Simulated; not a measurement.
PtS2:
```cif
data_PtS2
_chemical_formula_sum 'Pt1 S2'
_space_group_name_H-M_alt 'P 1'
_space_group_IT_number 1
_cell_length_a 3.58278
_cell_length_b 3.58278
_cell_length_c 4.66838
_cell_angle_alpha 90.000
_cell_angle_beta 90.000
_cell_angle_gamma 120.000
loop_
_space_group_symop_operation_xyz
  'x, y, z'
loop_
_atom_site_label
_atom_site_type_symbol
_atom_site_fract_x
_atom_site_fract_y
_atom_site_fract_z
_atom_site_occupancy
Pt1 Pt 0.00000 0.00000 0.00000 1
S1 S 0.33333 0.66667 0.25841 1
S2 S 0.66667 0.33333 0.74159 1
```

Relaxed with PBE+D3(BJ).

Q: Decompose the optical modes at the zone centre into irreducible representations, and say which are infrared and Raman allowed.

A: Point group -3m: Γ_opt = A1g + A2u + Eg + Eu. Infrared: A2u, Eu. Raman: A1g, Eg.

Q: Assign frequencies (DFPT, PBE+D3(BJ) in a plane-wave PAW code).

A: Eg 292, Eu 305, A2u 319, A1g 331 cm⁻¹.

Space group P-3m1 (CdI2 type). The PBE+D3(BJ) relaxation kept the symmetry of its start; of distortions, only those at the zone centre were tested. The run is not spin-polarised. The measured gap is 0.70 eV (bulk, cited; temperature not stated; as given in Two-dimensional noble-metal chalcogenides and phosphochalcogenides, Angew. Chem. Int. Ed. (2020), anie201914886, PMC7463173), which this level misses. As this level gives no gap, phonon frequencies hold no LO–TO term and depend on the k-mesh and smearing (Fermi–Dirac, 0.1 eV here). Scalar-relativistic: spin–orbit coupling is off unless named, which matters more the heavier the elements.

Potentials: the later of the program's two PAW sets.
